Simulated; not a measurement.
Results of r²SCAN+SOC (plane waves, PAW) for 1T (CdI2-type) SnS₂.

Run with plane-wave cutoff 560 eV, 12×12×6 k mesh (along the axes of the cell as run), Fermi–Dirac smearing 0.01 eV, PAW data made under PBE.

Cell (measured lattice):

```yaml
crystal:
  lattice:
    - [3.64560, 0.00000, 0.00000]
    - [-1.82280, 3.15718, 0.00000]
    - [0.00000, 0.00000, 5.89340]
  atoms:
    - { symbol: Sn, position: [0.00000, 0.00000, 0.00000] }
    - { symbol: S, position: [0.33333, 0.66667, 0.25010] }
    - { symbol: S, position: [0.66667, 0.33333, 0.74990] }
```

### Question
Estimate the band gap, smallest direct gap on the k points sampled and direct gap at Γ that the calculation returns.

### Answer

- band gap: 1.70 eV (indirect)
- smallest direct gap on the k points sampled: 2.27 eV
- direct gap at Γ: 2.41 eV

Measured, for comparison: band gap 2.18 eV (temperature not stated, not corrected to a static lattice, indirect; as tabulated in Gonzalez and Oleynik (2016), arXiv:1609.04381). Computed (rounded) less measured: band gap -0.48 eV.

Note: cell and atoms aren't relaxed at this level (largest force component 0.12 eV/Å, pressure 1.3 GPa).
